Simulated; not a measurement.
**The beryllium atom (singlet): density functionals in def2-SVP**

Aim: run the beryllium atom (singlet) with a set of functionals in one basis and compare levels, spin and time.

The runs use an electronic-structure code, Gaussian basis; def2-SVP, all electrons in the functionals, frozen cores in the correlation of double hybrids and RPA.

The runs, in order: SPW92, PBE, BLYP, revPBE, r2SCAN, B97M-V, PBE0, B3LYP, r2SCANh, r2SCAN0, BHLYP, CAM-B3LYP, wB97X-V, wB97M-V, HSE06, B2PLYP, PBE-QIDH, RPA-PBE.

## (1) The atom

A free atom, in its lowest state of this spin that the program finds.

1 atom, charge 0, spin multiplicity 1.

No dispersion term is added; B97M-V, wB97X-V, wB97M-V hold VV10 nonlocal correlation. B3LYP takes the VWN-RPA correlation. HSE06 is the plane-wave form.

## (2) SPW92 (unrestricted)

File in.yaml:

```yaml
crystal:
  periodic: [false, false, false]
  atoms:
    - {symbol: Be, position_ang: [0.000000, 0.000000, 0.000000]}
basis:
  gaussian: {orbitals: def2-SVP}
magnetization: {spin_polarized: true, initial_magnetization: 0}
hamiltonian: {xc: {name: SPW92}}
```

The run is started by

```
dft run in.yaml --threads 1 --pin off --events-out ev --progress --plain --max-ram 2393MiB
```

Output:

```text
Functional definition: SPW92
  name "SPW92"
  cite "Dirac, Proc. Camb. Phil. Soc. 26, 376 (1930) doi:10.1017/S0305004100016108"
  cite "Slater, Phys. Rev. 81, 385 (1951) doi:10.1103/PhysRev.81.385"
  cite "Perdew & Wang, Phys. Rev. B 45, 13244 (1992) doi:10.1103/PhysRevB.45.13244"
  exchange = slater_x
  correlation = pw_c
32 factors; integrals over basis functions are off by at most 7.9e-5 eV
mean field evaluation 1: about -392.5954 eV, gradient 6.2e-2 eV
mean field evaluation 2: about -392.5954 eV, gradient 6.4e-2 eV
mean field evaluation 4: about -392.5955 eV, gradient 8.0e-4 eV
mean field evaluation 8: about -391.3845 eV, gradient 3.8e0 eV
mean field -392.59549024 eV, -14.4276181555 hartree, gradient 2.0e-6 eV, S^2 0.000000; 1 other end points of the search recorded, 0 dependent functions left out
reference -392.59551432 eV, -14.4276190403 hartree; 2, 2 occupied and 7, 7 virtual orbitals, 32 factors
Total energy: -392.59551432 eV, -14.4276190403 hartree
```

It took 0.09 s on 1 thread of Arm Neoverse V2, shared host.

From the report: ⟨S²⟩ of the determinant 0.000 (pure singlet: 0.00).

## (3) PBE (unrestricted)

in.yaml, as its differences from that of step 2:

```diff
@@ -7,2 +7,3 @@
 magnetization: {spin_polarized: true, initial_magnetization: 0}
-hamiltonian: {xc: {name: SPW92}}
+hamiltonian: {xc: {name: PBE}}
+output: {orbitals: {seedname: orbitals}}
```

Same command.

Output:

```text
Functional definition: PBE
  name "PBE"
  cite "Perdew, Burke & Ernzerhof, Phys. Rev. Lett. 77, 3865 (1996) doi:10.1103/PhysRevLett.77.3865"
  parent pbe
  parameter kappa = 0.804
  parameter beta = 0.06672455060314922
  exchange = pbe_x(kappa = kappa, mu = beta*pi^2/3)
  correlation = pbe_c(beta = beta)
32 factors; integrals over basis functions are off by at most 7.9e-5 eV
mean field evaluation 1: about -397.6060 eV, gradient 1.3e-1 eV
mean field evaluation 2: about -397.6060 eV, gradient 1.4e-1 eV
mean field evaluation 4: about -397.6065 eV, gradient 2.7e-4 eV
mean field evaluation 8: about -396.6285 eV, gradient 3.4e0 eV
mean field -397.60651535 eV, -14.6117699319 hartree, gradient 5.9e-6 eV, S^2 0.000000; 1 other end points of the search recorded, 0 dependent functions left out
reference -397.60654020 eV, -14.6117708451 hartree; 2, 2 occupied and 7, 7 virtual orbitals, 32 factors
Total energy: -397.60654020 eV, -14.6117708451 hartree
```

It took 0.15 s on 1 thread of Arm Neoverse V2, shared host.

From the report: ⟨S²⟩ of the determinant 0.000 (pure singlet: 0.00).

## (4) BLYP (unrestricted)

in.yaml, as its differences from that of step 3:

```diff
@@ -7,3 +7,2 @@
 magnetization: {spin_polarized: true, initial_magnetization: 0}
-hamiltonian: {xc: {name: PBE}}
-output: {orbitals: {seedname: orbitals}}
+hamiltonian: {xc: {name: BLYP}}
```

The command is unchanged.

Output:

```text
Functional definition: BLYP
  name "BLYP"
  cite "Becke, Phys. Rev. A 38, 3098 (1988) doi:10.1103/PhysRevA.38.3098"
  cite "Lee, Yang & Parr, Phys. Rev. B 37, 785 (1988) doi:10.1103/PhysRevB.37.785"
  parameter beta = 0.0042
  parameter a = 0.04918
  parameter b = 0.132
  parameter c = 0.2533
  parameter d = 0.349
  exchange = b88_x(beta = beta)
  correlation = lyp_c(a = a, b = b, c = c, d = d)
32 factors; integrals over basis functions are off by at most 7.9e-5 eV
mean field evaluation 1: about -398.4521 eV, gradient 1.8e-1 eV
mean field evaluation 2: about -398.4521 eV, gradient 1.9e-1 eV
mean field evaluation 4: about -398.4530 eV, gradient 4.3e-4 eV
mean field evaluation 8: about -397.3829 eV, gradient 3.6e0 eV
mean field -398.45296065 eV, -14.6428762227 hartree, gradient 8.2e-6 eV, S^2 0.000000; 1 other end points of the search recorded, 0 dependent functions left out
reference -398.45315422 eV, -14.6428833364 hartree; 2, 2 occupied and 7, 7 virtual orbitals, 32 factors
Total energy: -398.45315422 eV, -14.6428833364 hartree
```

Wall time 0.12 s (1 thread of Arm Neoverse V2, shared host).

From the report: ⟨S²⟩ of the determinant 0.000 (pure singlet: 0.00).

## (5) revPBE (unrestricted)

in.yaml, as its differences from that of step 4:

```diff
@@ -7,2 +7,2 @@
 magnetization: {spin_polarized: true, initial_magnetization: 0}
-hamiltonian: {xc: {name: BLYP}}
+hamiltonian: {xc: {name: revPBE}}
```

Launched as before.

Output:

```text
Functional definition: revPBE
  name "revPBE"
  cite "Zhang & Yang, Phys. Rev. Lett. 80, 890 (1998) doi:10.1103/PhysRevLett.80.890"
  cite "Perdew, Burke & Ernzerhof, Phys. Rev. Lett. 77, 3865 (1996) doi:10.1103/PhysRevLett.77.3865"
  parameter kappa = 1.245
  parameter beta = 0.06672455060314922
  exchange = pbe_x(kappa = kappa, mu = beta*pi^2/3)
  correlation = pbe_c(beta = beta)
32 factors; integrals over basis functions are off by at most 7.9e-5 eV
mean field evaluation 1: about -398.5416 eV, gradient 1.3e-1 eV
mean field evaluation 2: about -398.5416 eV, gradient 1.4e-1 eV
mean field evaluation 4: about -398.5421 eV, gradient 2.8e-4 eV
mean field evaluation 8: about -397.5864 eV, gradient 3.4e0 eV
mean field -398.54205932 eV, -14.6461505384 hartree, gradient 5.1e-6 eV, S^2 0.000000; 1 other end points of the search recorded, 0 dependent functions left out
reference -398.54209024 eV, -14.6461516746 hartree; 2, 2 occupied and 7, 7 virtual orbitals, 32 factors
Total energy: -398.54209024 eV, -14.6461516746 hartree
```

Run time: 0.15 s. Hardware: 1 thread of Arm Neoverse V2, shared host.

From the report: ⟨S²⟩ of the determinant 0.000 (pure singlet: 0.00).

## (6) r2SCAN (unrestricted)

in.yaml, as its differences from that of step 5:

```diff
@@ -7,2 +7,2 @@
 magnetization: {spin_polarized: true, initial_magnetization: 0}
-hamiltonian: {xc: {name: revPBE}}
+hamiltonian: {xc: {name: r2SCAN}}
```

Same command.

Output:

```text
Functional definition: r2SCAN
  name "r2SCAN"
  cite "Furness, Kaplan, Ning, Perdew & Sun, J. Phys. Chem. Lett. 11, 8208 (2020) doi:10.1021/acs.jpclett.0c02405"
  cite "Furness, Kaplan, Ning, Perdew & Sun, J. Phys. Chem. Lett. 11, 9248 (2020) doi:10.1021/acs.jpclett.0c03077"
  parent r2scan
  parameter k0 = 0.174
  parameter k1 = 0.065
  parameter a1 = 4.9479
  exchange = r2scan_x(k0 = k0, k1 = k1, a1 = a1)
  correlation = r2scan_c
32 factors; integrals over basis functions are off by at most 7.9e-5 eV
mean field evaluation 1: about -398.1075 eV, gradient 2.0e-2 eV
mean field evaluation 2: about -398.1058 eV, gradient 7.5e-3 eV
mean field evaluation 4: about -398.1058 eV, gradient 4.2e-4 eV
mean field evaluation 8: about -398.1058 eV, gradient 1.0e-6 eV
mean field evaluation 16: about -397.9983 eV, gradient 8.4e-1 eV
mean field -398.10576847 eV, -14.6301171453 hartree, gradient 9.5e-7 eV, S^2 0.000000; 2 other end points of the search recorded, 0 dependent functions left out
reference -398.10578568 eV, -14.6301177780 hartree; 2, 2 occupied and 7, 7 virtual orbitals, 32 factors
Total energy: -398.10578568 eV, -14.6301177780 hartree
```

It took 0.57 s on 1 thread of Arm Neoverse V2, shared host.

From the report: ⟨S²⟩ of the determinant 0.000 (pure singlet: 0.00).

## (7) B97M-V (unrestricted)

in.yaml, as its differences from that of step 6:

```diff
@@ -7,2 +7,2 @@
 magnetization: {spin_polarized: true, initial_magnetization: 0}
-hamiltonian: {xc: {name: r2SCAN}}
+hamiltonian: {xc: {name: B97M-V}}
```

Launched as before.

Output, cut to the lines that bear on the results:

```text
Functional definition: B97M-V
  name "B97M-V"
  cite "Mardirossian & Head-Gordon, J. Chem. Phys. 142, 074111 (2015) doi:10.1063/1.4907719"
  cite "Becke, J. Chem. Phys. 107, 8554 (1997) doi:10.1063/1.475007"
  cite "Vydrov & Van Voorhis, J. Chem. Phys. 133, 244103 (2010) doi:10.1063/1.3521275"
  # Of w^i u^j: cxij and so on, Table III.
[...]
  gx(w, u) = cx00 + cx01*u + cx02*u^2 + (cx10 + cx11*u)*w
  gss(w, u) = css00 + css02*u^2 + css10*w + (css32*w^3 + css42*w^4)*u^2
  gos(w, u) = cos00 + cos01*u + cos03*u^3 + cos10*w + cos32*w^3*u^2
[...]
      + integral(e_c_pw_mod_opposite_spin*gos(b97_w_opposite, b97_u_opposite)) + vv10(b, c)
32 factors; integrals over basis functions are off by at most 7.9e-5 eV
[...]
mean field -399.15149042 eV, -14.6685467183 hartree, gradient 1.8e-5 eV, S^2 0.000000; 0 other end points of the search recorded, 0 dependent functions left out
reference -399.15152864 eV, -14.6685481229 hartree; 2, 2 occupied and 7, 7 virtual orbitals, 32 factors
Total energy: -399.15152864 eV, -14.6685481229 hartree
```

It took 0.36 s on 1 thread of Arm Neoverse V2, shared host.

From the report: ⟨S²⟩ of the determinant 0.000 (pure singlet: 0.00).

## (8) PBE0 (unrestricted)

in.yaml, as its differences from that of step 7:

```diff
@@ -7,2 +7,3 @@
 magnetization: {spin_polarized: true, initial_magnetization: 0}
-hamiltonian: {xc: {name: B97M-V}}
+hamiltonian: {xc: {name: PBE0}}
+output: {orbitals: {seedname: orbitals}}
```

Same command.

Output:

```text
Functional definition: PBE0
  name "PBE0"
  cite "Adamo & Barone, J. Chem. Phys. 110, 6158 (1999) doi:10.1063/1.478522"
  cite "Perdew, Burke & Ernzerhof, Phys. Rev. Lett. 77, 3865 (1996) doi:10.1103/PhysRevLett.77.3865"
  parent pbe
  parameter a = 0.25
  parameter kappa = 0.804
  parameter beta = 0.06672455060314922
  exchange = (1 - a)*pbe_x(kappa = kappa, mu = beta*pi^2/3) + a*exact_x
  correlation = pbe_c(beta = beta)
32 factors; integrals over basis functions are off by at most 7.9e-5 eV
mean field evaluation 1: about -397.7909 eV, gradient 4.4e-2 eV
mean field evaluation 2: about -397.7910 eV, gradient 4.5e-2 eV
mean field evaluation 4: about -397.7910 eV, gradient 1.3e-3 eV
mean field evaluation 8: about -397.6357 eV, gradient 9.9e-1 eV
mean field -397.79096981 eV, -14.6185485082 hartree, gradient 3.5e-5 eV, S^2 0.000000; 1 other end points of the search recorded, 0 dependent functions left out
reference -397.79098849 eV, -14.6185491946 hartree; 2, 2 occupied and 7, 7 virtual orbitals, 32 factors
Total energy: -397.79098849 eV, -14.6185491946 hartree
```

Run time: 0.15 s. Hardware: 1 thread of Arm Neoverse V2, shared host.

From the report: ⟨S²⟩ of the determinant 0.000 (pure singlet: 0.00).

## (9) B3LYP (unrestricted)

in.yaml, as its differences from that of step 8:

```diff
@@ -7,3 +7,2 @@
 magnetization: {spin_polarized: true, initial_magnetization: 0}
-hamiltonian: {xc: {name: PBE0}}
-output: {orbitals: {seedname: orbitals}}
+hamiltonian: {xc: {name: B3LYP}}
```

Same command.

Output, cut to the lines that bear on the results:

```text
Functional definition: B3LYP
  name "B3LYP"
  cite "Stephens, Devlin, Chabalowski & Frisch, J. Phys. Chem. 98, 11623 (1994) doi:10.1021/j100096a001"
  cite "Becke, Phys. Rev. A 38, 3098 (1988) doi:10.1103/PhysRevA.38.3098"
  cite "Lee, Yang & Parr, Phys. Rev. B 37, 785 (1988) doi:10.1103/PhysRevB.37.785"
  cite "Vosko, Wilk & Nusair, Can. J. Phys. 58, 1200 (1980) doi:10.1139/p80-159"
[...]
32 factors; integrals over basis functions are off by at most 7.9e-5 eV
[...]
mean field -398.78125036 eV, -14.6549406472 hartree, gradient 6.6e-5 eV, S^2 0.000000; 1 other end points of the search recorded, 0 dependent functions left out
reference -398.78139582 eV, -14.6549459925 hartree; 2, 2 occupied and 7, 7 virtual orbitals, 32 factors
Total energy: -398.78139582 eV, -14.6549459925 hartree
```

It took 0.15 s on 1 thread of Arm Neoverse V2, shared host.

From the report: ⟨S²⟩ of the determinant 0.000 (pure singlet: 0.00).

## (10) r2SCANh (unrestricted)

in.yaml, as its differences from that of step 9:

```diff
@@ -7,2 +7,2 @@
 magnetization: {spin_polarized: true, initial_magnetization: 0}
-hamiltonian: {xc: {name: B3LYP}}
+hamiltonian: {xc: {name: r2SCANh}}
```

The command is unchanged.

Output, cut to the lines that bear on the results:

```text
Functional definition: r2SCANh
  name "r2SCANh"
  cite "Bursch, Neugebauer, Ehlert & Grimme, J. Chem. Phys. 156, 134105 (2022) doi:10.1063/5.0086040"
  cite "Furness, Kaplan, Ning, Perdew & Sun, J. Phys. Chem. Lett. 11, 8208 (2020) doi:10.1021/acs.jpclett.0c02405"
  cite "Furness, Kaplan, Ning, Perdew & Sun, J. Phys. Chem. Lett. 11, 9248 (2020) doi:10.1021/acs.jpclett.0c03077"
  parent r2scan
[...]
32 factors; integrals over basis functions are off by at most 7.9e-5 eV
[...]
mean field -398.12220460 eV, -14.6307211620 hartree, gradient 1.6e-6 eV, S^2 0.000000; 2 other end points of the search recorded, 0 dependent functions left out
reference -398.12222020 eV, -14.6307217352 hartree; 2, 2 occupied and 7, 7 virtual orbitals, 32 factors
Total energy: -398.12222020 eV, -14.6307217352 hartree
```

Wall time 0.57 s (1 thread of Arm Neoverse V2, shared host).

From the report: ⟨S²⟩ of the determinant 0.000 (pure singlet: 0.00).

(Part 1 of 2 ends here.)
